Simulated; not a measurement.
According to PBE in a plane-wave PAW code, MgBr2 in the CdI2 type structure (P-3m1) relaxes to a = 3.883 Å, c = 7.270 Å. Mg has 6 nearest neighbours from 2.70 Å (octahedral); Br has 3 nearest neighbours from 2.70 Å (trigonal pyramidal). Its formation energy from the elements is -1.51 eV/atom, with no fitted shifts.

The Kohn–Sham gap is 4.47 eV (direct). The valence maximum lies at Γ and the conduction minimum at Γ. Electrons at the band edge weigh 0.30, 0.30, 0.45 mₑ (principal values).

Measured, for comparison: ΔH_f (eV/atom) -1.81 [room temperature; 298 K; as given in Amanda Wang, Ryan Kingsbury, Matthew McDermott et al., Scientific Reports (2021), doi:10.1038/s41598-021-94550-5] against -1.51. The calculation is for a static lattice.

The workflow started from an entry of the Crystallography Open Database (COD). Its standing as an ambient phase is unchecked. The cell was relaxed with PBE under the symmetry of its start; whether a distortion lowers the energy is not shown. The volume lies over 15 % above that of the usual cell of this phase: another minimum, or an error of the functional. A crystal of weakly bound layers computed without a dispersion correction: the cell and the soft elastic constants depend strongly on that. The references are the lowest solids computed at this level, not always the standard phases. Spin–orbit coupling is left out wherever it is not named.

Potentials: the later of the program's two PAW sets.
